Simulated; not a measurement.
Data:

ZnSnAs2:
```cif
data_As8Sn4Zn4
_chemical_formula_sum 'Sn4 As8 Zn4'
_space_group_name_H-M_alt 'I-42d'
_space_group_IT_number 122
_space_group_name_Hall 'I -4 2bw'
_cell_length_a 5.77993
_cell_length_b 5.77993
_cell_length_c 11.62051
_cell_angle_alpha 90.000
_cell_angle_beta 90.000
_cell_angle_gamma 90.000
loop_
_atom_site_label
_atom_site_type_symbol
_atom_site_symmetry_multiplicity
_atom_site_Wyckoff_symbol
_atom_site_fract_x
_atom_site_fract_y
_atom_site_fract_z
_atom_site_occupancy
Sn1 Sn 4 b 0.00000 0.00000 0.50000 1
As1 As 8 d 0.22286 0.25000 0.12500 1
Zn1 Zn 4 a 0.00000 0.00000 0.00000 1
```
(The calculation used a cell of 8 atoms; values per cell refer to that cell.)

This is the LDA-relaxed structure.

Q: All from the unnamed program at the LDA level (PAW), unless another level is named. Estimate the electronic character.

A: no gap, with almost no states at the Fermi level (zero-gap or semimetallic).

Q: And the formation energy from the elements (no fitted shifts)?

A: -0.14 eV/atom.

The workflow started from an entry of the Crystallography Open Database (COD). Whether it is the stable phase at ambient conditions was not checked. Symmetry was held in the LDA relaxation; its stability against distortions is not shown here. The measured gap is 0.75 eV (direct or pseudo-direct at Γ; temperature not stated; as given in Arghya Ghosh, Subrata Jana, Dimple Rani et al., Physical review. B. (2024), arXiv:2401.16805), which this level misses. The references are the lowest solids computed at this level, not always the standard phases. Scalar-relativistic: spin–orbit coupling is off unless named, which matters more the heavier the elements.

Potentials: the later of the program's two PAW sets.
